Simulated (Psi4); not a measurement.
# HSE06/def2-SVP run of C5H6 (2-methyl-1-buten-3-yne)

What is the energy change on altering one bond length of C5H6 (2-methyl-1-buten-3-yne) at HSE06/def2-SVP? The job is set up through a Python script.

Program for the calculation: Psi4 1.11.

1 further run of the same task is left out (set aside as unsound or not needed).

**The experiment to reproduce.**

From NIST CCCBDB, for the gas: dipole moment 0.51 D.

The runs below are set against these values where they give the same quantity.

**1. The structure to begin with**

C5H6: 11 atoms, total charge 0, spin state singlet. As SMILES, `C#CC(=C)C`. The coordinates come from a PBE0-D4/def2-TZVP relaxation.

Bond lengths: C1–C2 1.203 Å, C2–C3 1.426 Å, C3–C4 1.335 Å, C3–C5 1.500 Å, C1–H6 1.064 Å, C4–H7 1.084 Å, C4–H8 1.082 Å, C5–H9 1.093 Å, C5–H10 1.093 Å, C5–H11 1.090 Å. Some angles: C1–C2–C3 177.6°, C2–C3–C4 120.8°, C2–C3–C5 116.1°, C4–C3–C5 123.1°, C2–C1–H6 179.2°, C3–C4–H7 120.7°, C3–C4–H8 121.4°, C3–C5–H9 110.6°, C3–C5–H10 110.6°, C3–C5–H11 110.8°.

**2. Energy and gradient at HSE06/def2-SVP**

Contents of run.py:

```python
import psi4

psi4.set_memory(1600000000)
psi4.set_num_threads(1)
psi4.core.set_output_file('output.dat', False)

m = psi4.geometry("""
0 1
C     -2.54187061     3.33650045     1.93432366
C     -1.48664754     1.57981104     0.95034327
C     -0.13795001    -0.44956585    -0.19936611
C     -1.35757925    -2.47459636    -1.07884464
C      2.67679706    -0.15155604    -0.34563091
H     -3.50147354     4.87681621     2.80076309
H     -0.33051310    -4.01623493    -1.95246503
H     -3.39262531    -2.63390027    -0.94599690
H      3.48200936     0.07596699     1.54296138
H      3.17228325     1.54012679    -1.42182994
H      3.54153573    -1.79108242    -1.24551849
units au
symmetry c1
no_reorient
no_com
""")

psi4.set_options({
    'basis': 'def2-SVP',
    'puream': True,
    'e_convergence': 1e-09,
    'd_convergence': 1e-08,
    'scf_type': 'pk',
    'dft_radial_points': 99,
    'dft_spherical_points': 590,
})

e, wfn = psi4.gradient('HSE06', molecule=m, return_wfn=True)
psi4.oeprop(wfn, 'MULLIKEN_CHARGES', 'MAYER_INDICES', 'QUADRUPOLE', title='HSE06')
print('gradient / Eh bohr^-1')
print(e.np.round(6))
print(f'energy = {wfn.energy():.10f} Eh')
```

Launch:

```bash
$ python run.py
```

output.dat, shortened:

```text
[...]
  Running in c1 symmetry.
[...]
  Nuclear repulsion =  143.477209800662166
[...]
  Multiplicity = 1
[...]
  Nalpha       = 18
  Nbeta        = 18
[...]
    Number of basis functions: 100
[...]
   @RKS iter   1:  -193.33462499985578   -3.32579e-01   7.61277e-03 ADIIS/DIIS
[...]
   @RKS iter  12:  -193.68383452603891   -3.80851e-12   2.12102e-09 DIIS
[...]
    Orbital Energies [Eh]
    ---------------------
    Doubly Occupied:
       1A    -10.249727     2A    -10.222582     3A    -10.222400
       4A    -10.221891     5A    -10.218162     6A     -0.826887
       7A     -0.736138     8A     -0.694753     9A     -0.603749
      10A     -0.516171    11A     -0.481500    12A     -0.443867
      13A     -0.423111    14A     -0.385868    15A     -0.368614
      16A     -0.319911    17A     -0.276904    18A     -0.240092
[...]
  @RKS Final Energy:  -193.68383452603891
   => Energetics <=
    Nuclear Repulsion Energy =            143.4772098006621661
    One-Electron Energy =                -543.1022508912460580
    Two-Electron Energy =                 228.5335516746064286
    DFT Exchange-Correlation Energy =     -22.5923451100614692
    Empirical Dispersion Energy =           0.0000000000000000
    VV10 Nonlocal Energy =                  0.0000000000000000
    Total Energy =                       -193.6838345260389076
[...]
  -Total Gradient:
     Atom            X                  Y                   Z
    ------   -----------------  -----------------  -----------------
       1        0.007332198965    -0.011962490569    -0.006712985579
       2       -0.007901391418     0.013059451899     0.007319021869
       3       -0.004910201533    -0.004561819298    -0.001754763086
       4        0.002007204296     0.003838566569     0.001700745583
       5        0.003348941152     0.000859753729    -0.000053566295
       6        0.003693176575    -0.006015743753    -0.003375484499
       7       -0.003180424920     0.005072387513     0.002850655977
       8        0.006650680748     0.000630465935    -0.000386336625
       9       -0.002446241288    -0.000610500282    -0.004938687487
      10       -0.001681147370    -0.004570463595     0.002925064157
      11       -0.002916049849     0.004262504944     0.002427823070
[...]
 Multipole Moments:
 ------------------------------------------------------------------------------------
     Multipole            Electronic (a.u.)      Nuclear  (a.u.)        Total (a.u.)
 ------------------------------------------------------------------------------------
 L = 1.  Multiply by 2.5417464519 to convert [e a0] to [Debye]
 Dipole X            :         14.2937526          -14.1122857            0.1814669
 Dipole Y            :         -9.1504231            9.0952518           -0.0551713
 Dipole Z            :         -6.3894635            6.3428657           -0.0465978
 Magnitude           :                                                    0.1953086
 L = 2.  Multiply by 1.3450342976 to convert [e a0^2] to [Debye ang]
 Quadrupole XX       :       -186.0811879          164.8008353          -21.2803526
 Quadrupole XY       :         53.8060326          -54.8884208           -1.0823882
[...]
  Mulliken Charges: (a.u.)
   Center  Symbol    Alpha    Beta     Spin     Total
       1     C     3.20406  3.20406  0.00000 -0.40812
       2     C     2.83482  2.83482  0.00000  0.33036
       3     C     3.10851  3.10851  0.00000 -0.21703
       4     C     3.00851  3.00851  0.00000 -0.01701
       5     C     2.98113  2.98113  0.00000  0.03774
       6     H     0.48115  0.48115  0.00000  0.03771
       7     H     0.48041  0.48041  0.00000  0.03919
       8     H     0.47618  0.47618  0.00000  0.04765
       9     H     0.47115  0.47115  0.00000  0.05770
      10     H     0.47112  0.47112  0.00000  0.05776
      11     H     0.48298  0.48298  0.00000  0.03405
[...]
```

Standard output:

```text
gradient / Eh bohr^-1
[[ 7.3320e-03 -1.1962e-02 -6.7130e-03]
 [-7.9010e-03  1.3059e-02  7.3190e-03]
 [-4.9100e-03 -4.5620e-03 -1.7550e-03]
 [ 2.0070e-03  3.8390e-03  1.7010e-03]
 [ 3.3490e-03  8.6000e-04 -5.4000e-05]
 [ 3.6930e-03 -6.0160e-03 -3.3750e-03]
 [-3.1800e-03  5.0720e-03  2.8510e-03]
 [ 6.6510e-03  6.3000e-04 -3.8600e-04]
 [-2.4460e-03 -6.1100e-04 -4.9390e-03]
 [-1.6810e-03 -4.5700e-03  2.9250e-03]
 [-2.9160e-03  4.2630e-03  2.4280e-03]]
energy = -193.6838345260 Eh
```

Run time: 96 s. Hardware: 1 thread of Intel Xeon Platinum 8259CL at 2.50GHz (Skylake/Cascade Lake), shared host; peak memory 0.89 GiB.

**3. The distorted shape, same level**

Contents of c5h6.py:

```python
import psi4

psi4.set_memory(1600000000)
psi4.set_num_threads(1)
psi4.set_output_file('c5h6.out', False)

geom = psi4.geometry("""
0 1
C     -1.701933     2.302525     1.327786
C     -1.143533     1.372925     0.807086
C     -0.073000    -0.237900    -0.105500
C     -0.718400    -1.309500    -0.570900
C      1.416500    -0.080200    -0.182900
H     -2.209733     3.117625     1.786286
H     -0.174900    -2.125300    -1.033200
H     -1.795300    -1.393800    -0.500600
H      1.842600     0.040200     0.816500
H      1.678700     0.815000    -0.752400
H      1.874100    -0.947800    -0.659100
symmetry c1
""")

psi4.set_options({
    'basis': 'def2-SVP',
    'puream': True,
    'e_convergence': 1e-09,
    'd_convergence': 1e-08,
    'scf_type': 'pk',
    'dft_radial_points': 99,
    'dft_spherical_points': 590,
})

energy_value, wavefunction = psi4.gradient('hse06', return_wfn=True)
psi4.oeprop(wavefunction, 'QUADRUPOLE', 'LOWDIN_CHARGES', 'MULLIKEN_CHARGES')
print('gradient / Eh bohr^-1')
print(energy_value.np.round(6))
print(f'energy = {wavefunction.energy():.10f} Eh')
```

Launch:

```bash
$ python c5h6.py
```

c5h6.out, shortened:

```text
[...]
  Running in c1 symmetry.
[...]
  Nuclear repulsion =  130.721473144897374
[...]
  Multiplicity = 1
[...]
  Nalpha       = 18
  Nbeta        = 18
[...]
    Number of basis functions: 100
[...]
   @RKS iter   1:  -193.19589518754293   -6.77045e-01   8.08052e-03 DIIS/ADIIS
[...]
   @RKS iter  12:  -193.56647384946697    9.29390e-12   3.16804e-09 DIIS
[...]
    Orbital Energies [Eh]
    ---------------------
    Doubly Occupied:
       1A    -10.310661     2A    -10.240998     3A    -10.239634
       4A    -10.234280     5A    -10.205447     6A     -0.811284
       7A     -0.723966     8A     -0.707200     9A     -0.547172
      10A     -0.514546    11A     -0.472439    12A     -0.446020
      13A     -0.431078    14A     -0.389310    15A     -0.338557
      16A     -0.287300    17A     -0.268848    18A     -0.262967
[...]
  @RKS Final Energy:  -193.56647384946697
   => Energetics <=
    Nuclear Repulsion Energy =            130.7214731448973737
    One-Electron Energy =                -517.5004123013011395
    Two-Electron Energy =                 215.6512533781107948
    DFT Exchange-Correlation Energy =     -22.4387880711739776
    Empirical Dispersion Energy =           0.0000000000000000
    VV10 Nonlocal Energy =                  0.0000000000000000
    Total Energy =                       -193.5664738494669734
[...]
  -Total Gradient:
     Atom            X                  Y                   Z
    ------   -----------------  -----------------  -----------------
       1        0.006559356064    -0.010073481072    -0.005696999727
       2       -0.059127780619     0.090036990914     0.050944272796
       3        0.020505436502    -0.030099937572    -0.017116096254
       4        0.014570171044    -0.028694798873    -0.015784813191
       5        0.016934159159    -0.020879083154    -0.012253481632
       6        0.004028142269    -0.006654326083    -0.003728535735
       7       -0.006429848241     0.003191164386     0.002252672986
       8        0.006915860412     0.001866528321     0.000201853596
       9       -0.003167383348    -0.000553960986    -0.004687929002
      10       -0.002418796335    -0.004401595903     0.002936050046
      11        0.001624812699     0.006268203930     0.002936423907
[...]
```

The script printed:

```text
gradient / Eh bohr^-1
[[ 0.006559 -0.010073 -0.005697]
 [-0.059128  0.090037  0.050944]
 [ 0.020505 -0.0301   -0.017116]
 [ 0.01457  -0.028695 -0.015785]
 [ 0.016934 -0.020879 -0.012253]
 [ 0.004028 -0.006654 -0.003729]
 [-0.00643   0.003191  0.002253]
 [ 0.006916  0.001867  0.000202]
 [-0.003167 -0.000554 -0.004688]
 [-0.002419 -0.004402  0.002936]
 [ 0.001625  0.006268  0.002936]]
energy = -193.5664738495 Eh
```

Wall time 94 s (1 thread of Intel Xeon Platinum 8259CL at 2.50GHz (Skylake/Cascade Lake), shared host); peak memory 0.88 GiB.

**4. Outcome**

At HSE06/def2-SVP:

| quantity | value |
| --- | --- |
| first shape: total energy | -193.68383 Eh |
| first shape: dipole moment | 0.50 D |
| first shape: HOMO energy | -6.53 eV |
| first shape: LUMO energy | -0.94 eV |
| first shape: HOMO–LUMO gap | 5.59 eV |
| first shape: largest force on an atom | 0.870 eV/Å |
| distorted shape: total energy | -193.56647 Eh |
| distorted shape: dipole moment | 2.11 D |
| distorted shape: HOMO energy | -7.16 eV |
| distorted shape: LUMO energy | -1.71 eV |
| distorted shape: HOMO–LUMO gap | 5.45 eV |
| distorted shape: largest force on an atom | 6.127 eV/Å |
| energy change with the C2–C3 bond stretched from 1.426 to 2.139 Å | 3.194 eV |

**Reading.** With the C2–C3 bond stretched from 1.426 to 2.139 Å the energy rises by 3.19 eV (308 kJ/mol). The first shape isn't relaxed at this level, so the change isn't measured from a minimum. The largest force (first shape) is 0.87 eV/Å: the shape isn't a stationary point for this species at this level. The measured dipole moment is 0.51 D (NIST CCCBDB); the computed value is 0.01 D (2.7 %) too low. Mulliken charges (distorted shape) run from -0.35 on C1 to +0.13 on C2; they depend strongly on the basis.
